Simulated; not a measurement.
Grey tin (α-Sn), treated with r²SCAN (PAW).

Settings: plane-wave cutoff 560 eV, 10×10×10 k mesh, Fermi–Dirac smearing 0.01 eV, scalar-relativistic PAW data made under PBE.

Pressure at four volumes; x = ln(V/35.385 Å³). One pressure is withheld.

```json
[
 {"V (Å³/atom)": "33.262", "x": "-0.0619", "P (GPa)": "3.10"},
 {"V (Å³/atom)": "35.385", "x": "0.0000", "P (GPa)": "0.00"},
 {"V (Å³/atom)": "36.800", "x": "0.0392", "P (GPa)": "-1.52"},
 {"V (Å³/atom)": "37.508", "x": "0.0583", "P (GPa)": "?"}
]
```

Problem. Pass a parabola P(x) through the three rows shown, estimate the bulk modulus and its pressure derivative near zero pressure, and predict the withheld pressure.

Solution. Slopes between the rows: (0.00 − (3.10))/(0.0000 − (-0.0619)) = -50.08 and (-1.52 − (0.00))/(0.0392 − (0.0000)) = -38.78 GPa. Their difference over the span 0.1011 is c = 11.30/0.1011 = 111.8 GPa, so P(x) = 3.10 + (-50.08)(x − (-0.0619)) + 111.8 (x − (-0.0619))(x − (0.0000)). At the middle row B = −dP/dx = −[-50.08 + 111.8 × 0.0619] = 43.2 GPa, and B′ = dB/dP = 2c/B = 5.2. At x = 0.0583 the parabola gives -2.14 GPa; the run gives -2.17 GPa. The Birch–Murnaghan fit to the energies at all volumes has B0 = 42.9 GPa and B′ = 5.0.

Measured, for comparison: bulk modulus 42.8 GPa (0 K value with the zero-point phonon effect removed; as tabulated in Mejia-Rodriguez and Trickey (2018), arXiv:1807.09216). Computed less measured: bulk modulus +0.2 %.

Spin–orbit coupling is not included.
